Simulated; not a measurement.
Chalcopyrite CdSnP2, treated with LDA (plane waves, PAW).

Run with plane-wave cutoff 520 eV, 8×8×8 k mesh, Fermi–Dirac smearing 0.01 eV, scalar-relativistic PAW data made under PBE.

Shape and atoms are relaxed at each volume.

The direct gap at Γ against volume; x = 100 ln(V/24.373 Å³). One gap is withheld.

```
V (Å³/atom)      x  gap (eV)
-----------  -----  --------
23.398       -4.08         ?
23.885       -2.02     0.445
24.373        0.00     0.354
24.860        1.98     0.263
25.348        3.92     0.176
```

Q: Fit a straight line to the rows shown, give the volume deformation potential and predict the withheld gap.

A: Means of the 4 rows: x̄ = 0.970, ȳ = 0.3095 eV. Σ(x − x̄)(y − ȳ) = -0.8891 and Σ(x − x̄)² = 19.604, so the slope is -0.0454 eV per unit of x, and dE_g/d ln V = -4.5 eV. At x = -4.08: 0.3095 + (-0.0454) × (-4.08 − (0.970)) = 0.539 eV. The run gives 0.539 eV, 0.000 eV below the line.

Measured, for comparison: band gap 1.17 eV (temperature not stated, not corrected to a static lattice, direct or pseudo-direct at Γ; as tabulated in Ghosh et al. (2024), arXiv:2401.16805).

Spin–orbit coupling is not included.

Note: the relaxation could not lower the start's symmetry, so the cell can be a saddle point above a distorted one.

The program is a first-principles code.
